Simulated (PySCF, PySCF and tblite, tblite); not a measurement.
# C3H4O2: conformers and averaged spectra, part 2 of 2

PySCF and tblite. Atoms count from 0. Earlier steps stand in the parts before.

## (10) Couplings, conformer 2: B3LYP/pcJ-1

Job settings and geometry (Å):

```
{"job": {"xc": "B3LYP", "basis": "pcJ-1", "kind": "j"}, "charge": 0, "multiplicity": 1}
C     -1.163790    -0.724203    -0.517225
C     -0.681395     0.178962     0.338887
C      0.746349     0.554318     0.429354
O      1.174716     1.377474     1.198233
O      1.532824    -0.110533    -0.431180
H     -0.503550    -1.246558    -1.214017
H     -2.229431    -0.965414    -0.543586
H     -1.322172     0.713861     1.043973
H      2.432124     0.218086    -0.283458
```

Standard output:

```text
coarse grid: 7912 points
cycle   1  E = -266.9516237734  dE =  7.753e-01  |g| = 9.807e-01  |ddm| = 2.538e+00
cycle   2  E = -266.5242661779  dE =  4.274e-01  |g| = 1.807e+00  |ddm| = 1.896e+00
cycle   3  E = -267.0977162316  dE = -5.735e-01  |g| = 3.625e-01  |ddm| = 1.447e+00
cycle   4  E = -267.1212285995  dE = -2.351e-02  |g| = 9.371e-02  |ddm| = 2.719e-01
cycle   5  E = -267.1224449431  dE = -1.216e-03  |g| = 3.170e-02  |ddm| = 6.189e-02
cycle   6  E = -267.1226668129  dE = -2.219e-04  |g| = 8.106e-03  |ddm| = 2.595e-02
cycle   7  E = -267.1226801739  dE = -1.336e-05  |g| = 3.383e-03  |ddm| = 7.198e-03
cycle   8  E = -267.1226828322  dE = -2.658e-06  |g| = 5.862e-04  |ddm| = 2.298e-03
final grid: 77528 points
cycle   9  E = -267.1811067133  dE = -1.262e-04  |g| = 5.577e-03  |ddm| = 1.333e-02
cycle  10  E = -267.1810966005  dE =  1.011e-05  |g| = 8.748e-03  |ddm| = 8.912e-03
cycle  11  E = -267.1811114527  dE = -1.485e-05  |g| = 2.119e-03  |ddm| = 6.840e-03
cycle  12  E = -267.1811121704  dE = -7.177e-07  |g| = 7.289e-04  |ddm| = 1.648e-03
cycle  13  E = -267.1811122664  dE = -9.596e-08  |g| = 2.038e-04  |ddm| = 4.780e-04
cycle  14  E = -267.1811122735  dE = -7.130e-09  |g| = 1.891e-05  |ddm| = 1.242e-04
cycle  15  E = -267.1811122736  dE = -4.911e-11  |g| = 1.021e-05  |ddm| = 1.865e-05
converged SCF energy = -267.1811122736

Indirect spin-spin couplings (Hz)
  i      j    bonds     total        FC       PSO       DSO        SD
  0 C    1 C    1     77.164    83.244   -10.333     0.151     4.102
  0 C    2 C    2      0.087    -0.279     0.469     0.000    -0.103
  0 C    3 O    3     -5.208    -1.546    -1.506     0.067    -2.222
  0 C    4 O    3     -1.582    -1.444     0.063    -0.009    -0.192
  0 C    5 H    1    172.146   171.176    -0.070     0.578     0.463
  0 C    6 H    1    169.979   168.960     0.073     0.504     0.442
  0 C    7 H    2     -0.122     1.602    -1.175    -0.550     0.001
  0 C    8 H    4      0.738     0.816     0.591    -0.617    -0.052
  1 C    2 C    1     78.132    79.265    -2.246     0.321     0.791
  1 C    3 O    2     -4.455    -4.793    -0.253     0.037     0.555
  1 C    4 O    2    -20.149   -20.557     0.280     0.004     0.124
  1 C    5 H    2     -3.577    -1.633    -1.440    -0.445    -0.060
  1 C    6 H    2     -0.046     1.792    -1.319    -0.482    -0.037
  1 C    7 H    1    174.443   173.143     0.108     0.842     0.349
  1 C    8 H    3      7.651     7.729     0.627    -0.774     0.069
  2 C    3 O    1     26.777    15.521    13.934    -0.101    -2.576
  2 C    4 O    1     31.216    24.630     6.620    -0.143     0.109
  2 C    5 H    3      8.250     8.347    -0.146     0.081    -0.032
  2 C    6 H    3     14.273    14.276     0.385    -0.373    -0.014
  2 C    7 H    2      5.333     5.790    -0.399     0.006    -0.064
  2 C    8 H    2     -6.041    -4.362    -1.143    -0.400    -0.135
  3 O    4 O    2     -7.542    -0.806    -7.644    -0.039     0.948
  3 O    5 H    4      0.559     0.459    -0.258     0.236     0.123
  3 O    7 H    3     -0.477    -0.592     0.103     0.041    -0.028
  3 O    8 H    3      2.312    -0.813     2.556     0.011     0.559
  4 O    5 H    4      0.185     0.040     0.280    -0.217     0.082
  4 O    6 H    4      0.166     0.112    -0.164     0.189     0.029
  4 O    7 H    3     -5.284    -5.365    -0.217     0.304    -0.006
  4 O    8 H    1    -77.737   -67.196   -10.160    -0.356    -0.024
  5 H    6 H    2      2.143     1.742     3.629    -3.460     0.232
  5 H    7 H    3     19.535    19.759     2.668    -3.182     0.289
  5 H    8 H    5     -0.175    -0.010     2.033    -2.158    -0.040
  6 H    7 H    3     11.933    12.357     0.309    -0.713    -0.021
  6 H    8 H    5     -0.190    -0.040     2.034    -2.185     0.002
  7 H    8 H    4      2.325     2.514     2.414    -2.614     0.011
```

Run time: 22 s. Hardware: 1 thread of Arm Neoverse V2, shared host.

This run: HOMO -7.93 eV, LUMO -1.72 eV; dipole 2.11 D.

## (11) Excited states, conformer 1: B3LYP/def2-SVPD in chloroform

Job settings and geometry (Å):

```
{"job": {"xc": "B3LYP", "basis": "def2-SVPD", "nstates": 6, "ntriplets": 0, "solvent": "chloroform", "kind": "uv"}, "charge": 0, "multiplicity": 1}
C     -1.522804     0.438598    -0.230926
C     -0.499024    -0.408419    -0.113287
C      0.892246     0.074763    -0.280384
O      1.215761     1.211394    -0.515860
O      1.781407    -0.918340    -0.137524
H     -1.332120     1.493139    -0.451542
H     -2.557390     0.108646    -0.112809
H     -0.636099    -1.470273     0.105693
H      2.656999    -0.519445    -0.255747
```

Standard output:

```text
coarse grid: 7912 points
cycle   1  E = -266.7841129281  dE =  7.482e-01  |g| = 9.099e-01  |ddm| = 4.643e+00
cycle   2  E = -266.4142633501  dE =  3.698e-01  |g| = 1.660e+00  |ddm| = 3.683e+00
cycle   3  E = -266.9271815023  dE = -5.129e-01  |g| = 2.670e-01  |ddm| = 2.810e+00
cycle   4  E = -266.9403766314  dE = -1.320e-02  |g| = 7.706e-02  |ddm| = 3.062e-01
cycle   5  E = -266.9413171603  dE = -9.405e-04  |g| = 2.365e-02  |ddm| = 8.758e-02
cycle   6  E = -266.9414555717  dE = -1.384e-04  |g| = 3.295e-03  |ddm| = 3.291e-02
cycle   7  E = -266.9414577661  dE = -2.194e-06  |g| = 9.883e-04  |ddm| = 5.413e-03
final grid: 77528 points
cycle   8  E = -266.9991102512  dE = -2.379e-05  |g| = 3.947e-03  |ddm| = 9.193e-02
cycle   9  E = -266.9991045034  dE =  5.748e-06  |g| = 6.682e-03  |ddm| = 1.204e-02
cycle  10  E = -266.9991136591  dE = -9.156e-06  |g| = 1.162e-03  |ddm| = 7.675e-03
cycle  11  E = -266.9991139345  dE = -2.754e-07  |g| = 1.786e-04  |ddm| = 1.440e-03
cycle  12  E = -266.9991139386  dE = -4.156e-09  |g| = 1.046e-04  |ddm| = 2.601e-04
cycle  13  E = -266.9991139406  dE = -1.993e-09  |g| = 1.343e-05  |ddm| = 1.092e-04
cycle  14  E = -266.9991139407  dE = -3.274e-11  |g| = 4.851e-06  |ddm| = 2.557e-05
converged SCF energy = -266.9991139407

Static polarisability (au): isotropic 55.544, principal 35.821 55.524 75.286

Singlet excitations
state   eV       nm        f      main configurations
  1   4.9169    252.2   0.00000   H-1->L 0.97
  2   6.0760    204.1   0.32488   H->L 0.94
  3   6.9163    179.3   0.12100   H-2->L 0.92
  4   7.2691    170.6   0.00045   H-3->L 0.98
  5   7.6371    162.3   0.09437   H-1->L+1 0.92
  6   7.6986    161.0   0.01828   H->L+1 0.91
```

Wall time 10 s (1 thread of Arm Neoverse V2, shared host).

This run: HOMO -8.14 eV, LUMO -1.80 eV; dipole 1.97 D; S1 4.92 eV.

## (12) Excited states, conformer 2: B3LYP/def2-SVPD in chloroform

Job settings and geometry (Å):

```
{"job": {"xc": "B3LYP", "basis": "def2-SVPD", "nstates": 6, "ntriplets": 0, "solvent": "chloroform", "kind": "uv"}, "charge": 0, "multiplicity": 1}
C     -1.163790    -0.724203    -0.517225
C     -0.681395     0.178962     0.338887
C      0.746349     0.554318     0.429354
O      1.174716     1.377474     1.198233
O      1.532824    -0.110533    -0.431180
H     -0.503550    -1.246558    -1.214017
H     -2.229431    -0.965414    -0.543586
H     -1.322172     0.713861     1.043973
H      2.432124     0.218086    -0.283458
```

Standard output:

```text
coarse grid: 7912 points
cycle   1  E = -266.7845326133  dE =  7.480e-01  |g| = 9.087e-01  |ddm| = 4.668e+00
cycle   2  E = -266.4205579687  dE =  3.640e-01  |g| = 1.648e+00  |ddm| = 2.661e+00
cycle   3  E = -266.9271637816  dE = -5.066e-01  |g| = 2.648e-01  |ddm| = 1.889e+00
cycle   4  E = -266.9402967061  dE = -1.313e-02  |g| = 7.583e-02  |ddm| = 3.108e-01
cycle   5  E = -266.9412051423  dE = -9.084e-04  |g| = 2.365e-02  |ddm| = 8.750e-02
cycle   6  E = -266.9413406157  dE = -1.355e-04  |g| = 4.023e-03  |ddm| = 3.293e-02
cycle   7  E = -266.9413434901  dE = -2.874e-06  |g| = 1.876e-03  |ddm| = 6.390e-03
final grid: 77528 points
cycle   8  E = -266.9989935221  dE = -2.074e-05  |g| = 4.852e-03  |ddm| = 7.253e-02
cycle   9  E = -266.9989816710  dE =  1.185e-05  |g| = 8.929e-03  |ddm| = 1.522e-02
cycle  10  E = -266.9989987919  dE = -1.712e-05  |g| = 1.019e-03  |ddm| = 9.290e-03
cycle  11  E = -266.9989990040  dE = -2.121e-07  |g| = 2.324e-04  |ddm| = 1.155e-03
cycle  12  E = -266.9989990127  dE = -8.688e-09  |g| = 1.091e-04  |ddm| = 3.261e-04
cycle  13  E = -266.9989990156  dE = -2.917e-09  |g| = 1.643e-05  |ddm| = 1.529e-04
cycle  14  E = -266.9989990157  dE = -6.094e-11  |g| = 5.573e-06  |ddm| = 3.322e-05
converged SCF energy = -266.9989990157

Static polarisability (au): isotropic 56.209, principal 35.860 53.892 78.874

Singlet excitations
state   eV       nm        f      main configurations
  1   4.8957    253.3   0.00005   H->L 0.96
  2   6.2088    199.7   0.43960   H-1->L 0.92
  3   6.8327    181.5   0.08099   H-2->L 0.91
  4   7.3194    169.4   0.00029   H-3->L 0.98
  5   7.6224    162.7   0.08139   H->L+1 0.91
  6   7.6651    161.8   0.01992   H-1->L+1 0.96
```

Wall time 8.7 s (1 thread of Arm Neoverse V2, shared host).

This run: HOMO -8.17 eV, LUMO -1.80 eV; dipole 2.77 D; S1 4.90 eV.

## (13) Boltzmann average: properties at PBE0/pcSseg-1 in chloroform

Job settings and geometry (Å):

```
{"job": {"study": "conf", "smiles": "C=CC(=O)O", "search": {"seed": 7686, "n_embed": 90, "ff_keep": 18, "window": 3.0, "nmax": 4, "temps": [200, 250, 298.15, 350, 400], "t_ref": 298.15, "order": 0.002, "geom": true}, "level": {"nmr": {"xc": "PBE0", "basis": "pcSseg-1", "solvent": "chloroform"}, "sp": {"xc": "PBE0", "basis": "def2-TZVP", "solvent": "chloroform"}, "j": {"xc": "B3LYP", "basis": "pcJ-1"}, "uv": {"xc": "B3LYP", "basis": "def2-SVPD", "nstates": 6, "ntriplets": 0, "solvent": "chloroform"}}, "kind": "conf"}, "charge": 0, "multiplicity": 1}
C     -1.522804     0.438598    -0.230926
C     -0.499024    -0.408419    -0.113287
C      0.892246     0.074763    -0.280384
O      1.215761     1.211394    -0.515860
O      1.781407    -0.918340    -0.137524
H     -1.332120     1.493139    -0.451542
H     -2.557390     0.108646    -0.112809
H     -0.636099    -1.470273     0.105693
H      2.656999    -0.519445    -0.255747
```

Standard output:

```text
conformer  sym    E(xTB)   E(DFT)   G(298.15 K)  weight  dipole/D
    1     Cs      0.000    0.000    0.000   0.6126    1.878
    2     Cs      0.631    0.259    0.272   0.3874    2.651

mean shielding (ppm) by class
class atoms           200 K      250 K   298.15 K      350 K      400 K
  0 C  0             38.513     38.562     38.593     38.616     38.632
  1 C  1              50.05       50.0     49.969     49.945     49.929
  2 C  2             14.503     14.527     14.542     14.553     14.561
  3 O  3            -59.942    -60.934     -61.56    -62.024    -62.344
  4 O  4            126.124    126.524    126.777    126.965    127.094
  5 H  5             24.185      24.19     24.192     24.194     24.196
  6 H  6             24.675     24.673     24.672     24.671     24.671
  7 H  7             24.953      24.96     24.965     24.968      24.97
  8 H  8             24.992     24.996     24.998       25.0     25.001
```

The search (ETKDG and KDG, MMFF94s, GFN2-xTB) embedded 90 structures, kept 2 distinct ones after the force field and 2 after xTB; 2 were carried on (window 3.0 kcal/mol at the search's own energies). Energies: PBE0/def2-TZVP in chloroform with D3(BJ).

Conformer by conformer (298 K):

| no. | group | mirror pair | ΔE xTB | ΔE DFT | ΔG | weight (%) | μ (D) | C0–C1–C2–O4 (°) | O3–C2–O4–H8 (°) | A, B, C (GHz) |
| --- | --- | --- | --- | --- | --- | --- | --- | --- | --- | --- |
| 1 | Cs | no | 0.00 | 0.00 | 0.00 | 61.3 | 1.88 | -180 | 0 | 11.19, 4.27, 3.09 |
| 2 | Cs | no | 0.63 | 0.26 | 0.27 | 38.7 | 2.65 | 0 | 0 | 10.87, 4.39, 3.13 |

Energies in kcal/mol. ΔG holds xTB vibrations and rotation, symmetry numbers and mirror pairs.

Weights (%) by temperature:

```
no.  200 K  250 K  298 K  350 K  400 K
  1   65.5   62.9   61.3   60.1   59.2
  2   34.5   37.1   38.7   39.9   40.8
```

How the weights hang on the way they are made:

```
                      scheme    1   2  mean μ (D)
             DFT free energy   61  39        2.18
DFT energy, symmetry counted   61  39        2.18
            DFT energy alone   61  39        2.18
xTB energy, symmetry counted   74  26        2.08
             xTB free energy   75  25        2.07
       lowest conformer only  100   0        1.88
               equal weights   50  50        2.26
```

Shifts against references run at the same level (13C TMS 185.2, 1H TMS 31.25, 17O H2O 341.0 ppm of shielding), by class of atoms, at 298 K:

```csv
atoms,environment,no. 1,no. 2,average,measured
C2,carboxylic acid carbon,171.0,170.1,170.6,–
C0,β carbon of a C=C–C=O unit,147.3,145.4,146.6,133.2
C1,α carbon of a C=C–C=O unit,134.4,136.4,135.2,128.1
H5,hydrogen on a β carbon of a C=C–C=O unit,7.12,6.95,7.05,6.53
H6,hydrogen on a β carbon of a C=C–C=O unit,6.54,6.62,6.57,5.95
H7,hydrogen on an α carbon of a C=C–C=O unit,6.39,6.11,6.28,6.15
H8,hydrogen on an acid hydroxyl oxygen,6.30,6.16,6.25,–
O3,carbonyl oxygen,387.6,426.2,402.5,–
O4,acid hydroxyl oxygen,220.2,204.7,214.2,–
```

Measured: solution, not stated per compound (mostly CDCl3 or CCl4); Pretsch, Buehlmann, Badertscher, Structure Determination of Organic Compounds, 4th ed. (2009); unspecified (compiled from literature); RSC Adv. 2025, Origin of 13C NMR chemical shifts elucidated based on molecular orbital theory (ESI).

Couplings (Hz, B3LYP/pcJ-1; one pair named for each class), from conformers that hold 100 % of the weight:

```
 pair  bonds  no. 1  no. 2  average
C1–H7      1  172.9  174.4    173.5
C0–H5      1  172.8  172.2    172.6
C0–H6      1  170.9  170.0    170.6
C0–C1      1   80.6   77.2     79.3
C1–C2      1   77.0   78.1     77.4
O4–H8      1  -75.1  -77.7    -76.1
C2–O4      1   30.6   31.2     30.9
C2–O3      1   27.3   26.8     27.1
C1–O4      2  -24.4  -20.1    -22.8
O3–O4      2   -7.6   -7.5     -7.5
C2–H8      2   -6.3   -6.0     -6.2
C2–H7      2    3.9    5.3      4.5
C1–H5      2   -4.2   -3.6     -3.9
C1–O3      2   -2.0   -4.5     -3.0
H5–H6      2    2.8    2.1      2.5
H5–H7      3   18.9   19.5     19.2
C2–H6      3   14.7   14.3     14.5
H6–H7      3   11.2   11.9     11.5
C1–H8      3    9.2    7.7      8.6
C2–H5      3    8.3    8.2      8.3
C0–O3      3   -3.3   -5.2     -4.0
C0–O4      3   -4.4   -1.6     -3.3
O3–H8      3    2.4    2.3      2.3
C0–H8      4    2.0    0.7      1.5
H7–H8      4    0.2    2.3      1.0
O4–H6      4   -1.6    0.2     -0.9
```

Effective distances for nuclear Overhauser effects, ⟨r⁻⁶⟩^(−1/6) over all pairs of two classes (Å): H5···H6 1.88; H6···H7 2.49; H5···H7 3.10; H7···H8 3.60; H5···H8 3.82.

Lowest and brightest singlet by conformer (B3LYP/def2-SVPD in chloroform): no. 1 4.92 and 6.08 eV; no. 2 4.90 and 6.21 eV.

## (14) Shieldings, conformer 1: PBE0/pcSseg-1

Job settings and geometry (Å):

```
{"job": {"xc": "PBE0", "basis": "pcSseg-1", "scf": {"max_cycle": 70}, "kind": "nmr", "pop": false}, "charge": 0, "multiplicity": 2}
C     -1.522804     0.438598    -0.230926
C     -0.499024    -0.408419    -0.113287
C      0.892246     0.074763    -0.280384
O      1.215761     1.211394    -0.515860
O      1.781407    -0.918340    -0.137524
H     -1.332120     1.493139    -0.451542
H     -2.557390     0.108646    -0.112809
H     -0.636099    -1.470273     0.105693
H      2.656999    -0.519445    -0.255747
```

Standard output:

```text
RuntimeError: Electron number 38 and spin 1 are not consistent
Note mol.spin = 2S = Nalpha - Nbeta, not 2S+1
```

Hardware: 1 thread of Arm Neoverse V2, shared host.

**What went wrong.** Charge and multiplicity don't fit the number of electrons: an even count needs an odd multiplicity, and the reverse. Cure: mend the charge or the multiplicity.

## (15) Shieldings, conformer 2: PBE0/pcSseg-1

Job settings and geometry (Å):

```
{"job": {"xc": "PBE0", "basis": "pcSseg-1", "scf": {"max_cycle": 70}, "kind": "nmr", "pop": false}, "charge": 0, "multiplicity": 2}
C     -1.163790    -0.724203    -0.517225
C     -0.681395     0.178962     0.338887
C      0.746349     0.554318     0.429354
O      1.174716     1.377474     1.198233
O      1.532824    -0.110533    -0.431180
H     -0.503550    -1.246558    -1.214017
H     -2.229431    -0.965414    -0.543586
H     -1.322172     0.713861     1.043973
H      2.432124     0.218086    -0.283458
```

Standard output:

```text
RuntimeError: Electron number 38 and spin 1 are not consistent
Note mol.spin = 2S = Nalpha - Nbeta, not 2S+1
```

Hardware: 1 thread of Arm Neoverse V2, shared host.

Diagnosis: Charge and multiplicity don't fit the number of electrons: an even count needs an odd multiplicity, and the reverse. Cure: mend the charge or the multiplicity.

## (16) Averages: properties at PBE0/pcSseg-1 (faulty)

Job settings and geometry (Å):

```
{"job": {"study": "conf", "smiles": "C=CC(=O)O", "search": {"seed": 7686, "n_embed": 90, "ff_keep": 18, "window": 3.0, "nmax": 4, "temps": [200, 250, 298.15, 350, 400], "t_ref": 298.15, "order": 0.002, "geom": true}, "level": {"nmr": {"xc": "PBE0", "basis": "pcSseg-1", "scf": {"max_cycle": 70}}, "sp": {"xc": "PBE0", "basis": "def2-TZVP", "scf": {"max_cycle": 70}}, "alter": {"mult": 2}, "change": "wrong multiplicity", "top": 3}, "kind": "conf"}, "charge": 0, "multiplicity": 2}
C     -1.522804     0.438598    -0.230926
C     -0.499024    -0.408419    -0.113287
C      0.892246     0.074763    -0.280384
O      1.215761     1.211394    -0.515860
O      1.781407    -0.918340    -0.137524
H     -1.332120     1.493139    -0.451542
H     -2.557390     0.108646    -0.112809
H     -0.636099    -1.470273     0.105693
H      2.656999    -0.519445    -0.255747
```

Standard output:

```text
no average
```

No conformer has a converged result at this level, so there is no average. The input was wrong on purpose: wrong multiplicity.

## (17) Summary of results

What follows sums up all 2 parts.

| quantity | value |
| --- | --- |
| conformers | 2; the first in weight is no. 1 (Cs), 61 % at 298 K |
| root-mean-square dipole | 2.21 D |
| averaged 13C shifts (PBE0/pcSseg-1 in chloroform) | 170.6, 146.6, 135.2 ppm |
| averaged 1H shifts (PBE0/pcSseg-1 in chloroform) | 7.05, 6.57, 6.28, 6.25 ppm |
| stages that failed or stayed incomplete | 3 |

What this shows: Conformer 1 leads with 61 % at 298 K, and its share goes from 65 % at 200 K to 59 % at 400 K. Among conformers over 5 %, H7 differs by 0.29 ppm, while the average moves by 0.02 ppm from 200 to 400 K. Against 3 measured 1H shifts the average misses by 0.43 ppm, the leading conformer alone by 0.48 ppm. Against 2 measured 13C shifts the average misses by 10.2 ppm, the leading conformer alone by 10.2 ppm. Vibration is missing from the shifts, so part of that gap is not the functional's. Protons on O, N, S or Se exchange and bind to solvent, so their values hold for the lone molecule only.
